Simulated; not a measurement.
# CS2: a spread of methods and bases

Aim: run CS2 under a spread of inputs, and see what each costs and gives.

Program: an electronic-structure code, Gaussian basis. Level of theory: the settings change from run to run. These are calculated values, not measurements.

## (1) The molecule

The geometry comes from an earlier relaxation with PBE0-D4 in a triple-zeta def2 set; it is a stationary point.

SMILES `S=C=S`, 3 atoms, charge 0, spin multiplicity 1.

Atoms are counted from 1 here; the program's logs count them from 0.

Bond lengths: S1–C2 1.548 Å, C2–S3 1.548 Å. Angles: S1–C2–S3 180.0°.

## (2) wPBEh/def2-SVP

Input file in.yaml:

```yaml
crystal:
  periodic: [false, false, false]
  atoms:
    - {symbol: S, position_ang: [1.356962, -0.155991, 0.729108]}
    - {symbol: C, position_ang: [-0.000000, -0.000001, -0.000000]}
    - {symbol: S, position_ang: [-1.356962, 0.155983, -0.729108]}
basis:
  gaussian: {orbitals: def2-SVP}
hamiltonian: {xc: {name: wPBEh}}
output: {forces: true}
```

The run is started by

```
$ dft run in.yaml --threads 2 --pin off --events-out ev --progress --plain --max-ram 32768MiB --backend cuda --devices 0, --max-vram 18GiB
```

Standard output:

```text
Functional definition: wPBEh
  name "wPBEh"
  cite "Heyd, Scuseria & Ernzerhof, J. Chem. Phys. 118, 8207 (2003) doi:10.1063/1.1564060"
  cite "Krukau, Vydrov, Izmaylov & Scuseria, J. Chem. Phys. 125, 224106 (2006) doi:10.1063/1.2404663"
  cite "Heyd & Scuseria, J. Chem. Phys. 120, 7274 (2004) doi:10.1063/1.1668634"
  cite "Ernzerhof & Perdew, J. Chem. Phys. 109, 3313 (1998) doi:10.1063/1.476928"
  cite "Perdew, Burke & Ernzerhof, Phys. Rev. Lett. 77, 3865 (1996) doi:10.1103/PhysRevLett.77.3865"
  parent pbe
  parameter a = 0.25
  parameter omega = 0.11/bohr
  exchange = wpbe_x - a*pbe_x_sr(omega) + a*exact_x_sr(omega)
  correlation = pbe_c
468 factors; integrals over basis functions are off by at most 8.2e-4 eV
40 factors; integrals over basis functions are off by at most 2.3e-6 eV
mean field evaluation 1: about -22690.6036 eV, gradient 2.6e1 eV
mean field evaluation 2: about -22684.9651 eV, gradient 5.1e1 eV
mean field evaluation 4: about -22692.2696 eV, gradient 6.1e-1 eV
mean field evaluation 8: about -22692.3108 eV, gradient 1.7e-2 eV
mean field -22692.31081210 eV, -833.9270409439 hartree, gradient 4.1e-6 eV, S^2 0.000000; 0 other end points of the search recorded, 0 dependent functions left out
the calculation of the forces begins
reference -22692.31082686 eV, -833.9270414863 hartree; 19, 19 occupied and 31, 31 virtual orbitals, 468 factors
Total energy: -22692.31082686 eV, -833.9270414863 hartree
Atom 0 at     1.356962    -0.155991     0.729108 Å, force     0.420214    -0.048305     0.225785 eV/Å
Atom 1 at    -0.000000    -0.000001    -0.000000 Å, force     0.000000    -0.000000     0.000000 eV/Å
Atom 2 at    -1.356962     0.155983    -0.729108 Å, force    -0.420214     0.048305    -0.225785 eV/Å
Dipole moment:    -0.000000     0.000000    -0.000000 e Å
```

It took 4.4 s on 1 × H100 (card shared with other runs) with 2 threads, shared host; peak host memory 0.77 GiB.

Largest force 0.479 eV/Å, dipole 0.00 D.

## (3) B2GP-PLYP/6-31G

Edit in.yaml of step 2 so:

```diff
@@ -7,4 +7,4 @@
 basis:
-  gaussian: {orbitals: def2-SVP}
-hamiltonian: {xc: {name: wPBEh}}
+  gaussian: {orbitals: 6-31G}
+hamiltonian: {xc: {name: B2GP-PLYP}}
 output: {forces: true}
```

The command is unchanged.

Standard output:

```text
Functional definition: B2GP-PLYP
  name "B2GP-PLYP"
  cite "Karton, Tarnopolsky, Lamère, Schatz & Martin, J. Phys. Chem. A 112, 12868 (2008) doi:10.1021/jp801805p"
  cite "Becke, Phys. Rev. A 38, 3098 (1988) doi:10.1103/PhysRevA.38.3098"
  cite "Lee, Yang & Parr, Phys. Rev. B 37, 785 (1988) doi:10.1103/PhysRevB.37.785"
  parameter a = 0.65
  parameter c = 0.36
  exchange = (1 - a)*b88_x + a*exact_x
  correlation = (1 - c)*lyp_c + c*(mp2_os + mp2_ss)
407 factors; integrals over basis functions are off by at most 1.1e-4 eV
mean field evaluation 1: about -22687.9338 eV, gradient 1.0e1 eV
mean field evaluation 2: about -22687.9416 eV, gradient 1.0e1 eV
mean field evaluation 4: about -22688.3074 eV, gradient 1.1e0 eV
mean field evaluation 8: about -22688.3122 eV, gradient 7.4e-3 eV
mean field evaluation 16: about -22688.3122 eV, gradient 5.3e-7 eV
mean field -22688.31224693 eV, -833.7800963845 hartree, gradient 5.3e-7 eV, S^2 0.000000; 0 other end points of the search recorded, 0 dependent functions left out
11 core orbitals not correlated: weight in the atoms' cores, before any rotation towards them, 1.000 or more for the frozen orbitals, at most 0.000 for the correlated occupied ones
reference -22688.31234591 eV, -833.7801000219 hartree; 8, 8 occupied and 16, 16 virtual orbitals, 407 factors
second order -7.34129618 eV of doubles, -0.00000000 eV of singles
the calculation of the forces begins
Total energy: -22690.95521254 eV, -833.8772235790 hartree
Atom 0 at     1.356962    -0.155991     0.729108 Å, force     2.668735    -0.306779     1.433935 eV/Å
Atom 1 at    -0.000000    -0.000001    -0.000000 Å, force    -0.000000     0.000000    -0.000000 eV/Å
Atom 2 at    -1.356962     0.155983    -0.729108 Å, force    -2.668735     0.306779    -1.433935 eV/Å
Dipole moment:     0.000000     0.000000     0.000000 e Å
```

Wall time 3.9 s (1 × H100 (card shared with other runs) with 2 threads, shared host); peak host memory 0.78 GiB.

Largest force 3.045 eV/Å, dipole 0.00 D.

## (4) LC-wPBE/def2-SVP

Set apart from the defaults: the search for lower states set to off.

Edit in.yaml of step 3 so:

```diff
@@ -7,4 +7,5 @@
 basis:
-  gaussian: {orbitals: 6-31G}
-hamiltonian: {xc: {name: B2GP-PLYP}}
+  gaussian: {orbitals: def2-SVP}
+hamiltonian: {xc: {name: LC-wPBE}}
+scf: {lower_state_search: off}
 output: {forces: true}
```

The command is unchanged.

Standard output:

```text
Functional definition: LC-wPBE
  name "LC-wPBE"
  cite "Vydrov & Scuseria, J. Chem. Phys. 125, 234109 (2006) doi:10.1063/1.2409292"
  cite "Heyd & Scuseria, J. Chem. Phys. 120, 7274 (2004) doi:10.1063/1.1668634"
  cite "Ernzerhof & Perdew, J. Chem. Phys. 109, 3313 (1998) doi:10.1063/1.476928"
  cite "Perdew, Burke & Ernzerhof, Phys. Rev. Lett. 77, 3865 (1996) doi:10.1103/PhysRevLett.77.3865"
  parent pbe
  parameter omega = 0.4/bohr
  exchange = pbe_x_sr(omega) + exact_x_lr(omega)
  correlation = pbe_c
these checks for a lower state are left out or cut short: stability, starts, cluster_reference, orbital_swaps, neighbouring_geometries, increment
568 factors; their error is unknown
172 factors; integrals over basis functions are off by at most 1.9e-5 eV
mean field evaluation 1: about -22692.1469 eV, gradient 7.4e0 eV
mean field evaluation 2: about -22692.2491 eV, gradient 6.3e0 eV
mean field evaluation 4: about -22692.3449 eV, gradient 8.2e-2 eV
mean field evaluation 8: about -22692.3045 eV, gradient 6.9e-3 eV
mean field evaluation 16: about -22692.3045 eV, gradient 1.1e-6 eV
mean field -22692.30450801 eV, -833.9268092730 hartree, gradient 1.1e-6 eV, S^2 0.000000; 0 other end points of the search recorded, 0 dependent functions left out
the calculation of the forces begins
reference -22692.30450801 eV, -833.9268092730 hartree; 19, 19 occupied and 31, 31 virtual orbitals, 568 factors
Total energy: -22692.30450801 eV, -833.9268092730 hartree
Atom 0 at     1.356962    -0.155991     0.729108 Å, force    -0.130164     0.014963    -0.069939 eV/Å
Atom 1 at    -0.000000    -0.000001    -0.000000 Å, force     0.000000    -0.000000     0.000000 eV/Å
Atom 2 at    -1.356962     0.155983    -0.729108 Å, force     0.130164    -0.014963     0.069939 eV/Å
Dipole moment:    -0.000000     0.000000    -0.000000 e Å
Checks for a lower state left out: stability, starts, cluster_reference, orbital_swaps, neighbouring_geometries, increment
```

Wall time 4.5 s (1 × H100 (card shared with other runs) with 2 threads, shared host); peak host memory 0.78 GiB.

Largest force 0.149 eV/Å, dipole 0.00 D.

## (5) r2SCAN0/def2-TZVPP

Edit in.yaml of step 4 so:

```diff
@@ -7,5 +7,4 @@
 basis:
-  gaussian: {orbitals: def2-SVP}
-hamiltonian: {xc: {name: LC-wPBE}}
-scf: {lower_state_search: off}
+  gaussian: {orbitals: def2-TZVPP}
+hamiltonian: {xc: {name: r2SCAN0}}
 output: {forces: true}
```

Launched as before.

Standard output:

```text
Functional definition: r2SCAN0
  name "r2SCAN0"
  cite "Bursch, Neugebauer, Ehlert & Grimme, J. Chem. Phys. 156, 134105 (2022) doi:10.1063/5.0086040"
  cite "Furness, Kaplan, Ning, Perdew & Sun, J. Phys. Chem. Lett. 11, 8208 (2020) doi:10.1021/acs.jpclett.0c02405"
  cite "Furness, Kaplan, Ning, Perdew & Sun, J. Phys. Chem. Lett. 11, 9248 (2020) doi:10.1021/acs.jpclett.0c03077"
  parent r2scan
  parameter a = 0.25
  parameter k0 = 0.174
  parameter k1 = 0.065
  parameter a1 = 4.9479
  exchange = (1 - a)*r2scan_x(k0 = k0, k1 = k1, a1 = a1) + a*exact_x
  correlation = r2scan_c
810 factors; their error is unknown
mean field evaluation 1: about -22704.2127 eV, gradient 2.9e1 eV
mean field evaluation 2: about -22699.4838 eV, gradient 5.1e1 eV
mean field evaluation 4: about -22706.1567 eV, gradient 7.6e-1 eV
mean field evaluation 8: about -22706.1776 eV, gradient 1.3e-1 eV
mean field evaluation 16: about -22706.1776 eV, gradient 1.8e-5 eV
mean field -22706.17758360 eV, -834.4366353975 hartree, gradient 1.8e-5 eV, S^2 0.000000; 0 other end points of the search recorded, 0 dependent functions left out
the calculation of the forces begins
reference -22706.17758959 eV, -834.4366356176 hartree; 19, 19 occupied and 96, 96 virtual orbitals, 810 factors
Total energy: -22706.17758959 eV, -834.4366356176 hartree
Atom 0 at     1.356962    -0.155991     0.729108 Å, force    -0.240351     0.027629    -0.129143 eV/Å
Atom 1 at    -0.000000    -0.000001    -0.000000 Å, force    -0.000000     0.000000    -0.000000 eV/Å
Atom 2 at    -1.356962     0.155983    -0.729108 Å, force     0.240351    -0.027629     0.129143 eV/Å
Dipole moment:    -0.000000    -0.000000    -0.000000 e Å
```

Run time: 4.9 s. Hardware: 1 × H100 (card shared with other runs) with 2 threads, shared host; peak host memory 0.79 GiB.

Largest force 0.274 eV/Å, dipole 0.00 D.

## (6) r2SCAN50/def2-TZVPP

Set apart from the defaults: D3(BJ) with three-body dispersion, the search for lower states set to light.

Edit in.yaml of step 5 so:

```diff
@@ -8,3 +8,4 @@
   gaussian: {orbitals: def2-TZVPP}
-hamiltonian: {xc: {name: r2SCAN0}}
+hamiltonian: {xc: {name: r2SCAN50}, dispersion: d3bjatm}
+scf: {lower_state_search: light}
 output: {forces: true}
```

Launched as before.

Standard output:

```text
Functional definition: r2SCAN50
  name "r2SCAN50"
  cite "Bursch, Neugebauer, Ehlert & Grimme, J. Chem. Phys. 156, 134105 (2022) doi:10.1063/5.0086040"
  cite "Furness, Kaplan, Ning, Perdew & Sun, J. Phys. Chem. Lett. 11, 8208 (2020) doi:10.1021/acs.jpclett.0c02405"
  cite "Furness, Kaplan, Ning, Perdew & Sun, J. Phys. Chem. Lett. 11, 9248 (2020) doi:10.1021/acs.jpclett.0c03077"
  parent r2scan
  parameter a = 0.5
  parameter k0 = 0.174
  parameter k1 = 0.065
  parameter a1 = 4.9479
  exchange = (1 - a)*r2scan_x(k0 = k0, k1 = k1, a1 = a1) + a*exact_x
  correlation = r2scan_c
891 factors; their error is unknown
mean field evaluation 1: about -22704.8531 eV, gradient 1.7e1 eV
mean field evaluation 2: about -22704.4335 eV, gradient 2.2e1 eV
mean field evaluation 4: about -22705.5329 eV, gradient 5.3e-1 eV
mean field evaluation 8: about -22705.5853 eV, gradient 4.0e-3 eV
mean field -22705.58527134 eV, -834.4148683234 hartree, gradient 1.5e-5 eV, S^2 0.000000; 0 other end points of the search recorded, 0 dependent functions left out
the calculation of the forces begins
reference -22705.58527581 eV, -834.4148684875 hartree; 19, 19 occupied and 96, 96 virtual orbitals, 891 factors
Total energy: -22705.61153053 eV, -834.4158333306 hartree
Atom 0 at     1.356962    -0.155991     0.729108 Å, force    -0.645182     0.074166    -0.346662 eV/Å
Atom 1 at    -0.000000    -0.000001    -0.000000 Å, force     0.000000    -0.000000     0.000000 eV/Å
Atom 2 at    -1.356962     0.155983    -0.729108 Å, force     0.645182    -0.074166     0.346662 eV/Å
Dipole moment:    -0.000000    -0.000000    -0.000000 e Å
```

Run time: 6 s. Hardware: 1 × H100 (card shared with other runs) with 2 threads, shared host; peak host memory 0.8 GiB.

Largest force 0.736 eV/Å, dipole 0.00 D.

[end of part 1 of 2]

Hardware used for the timed runs behind this: one NVIDIA H100 GPU, with 2 threads (processor not recorded). Some GPUs were shared, and the program was a development build.
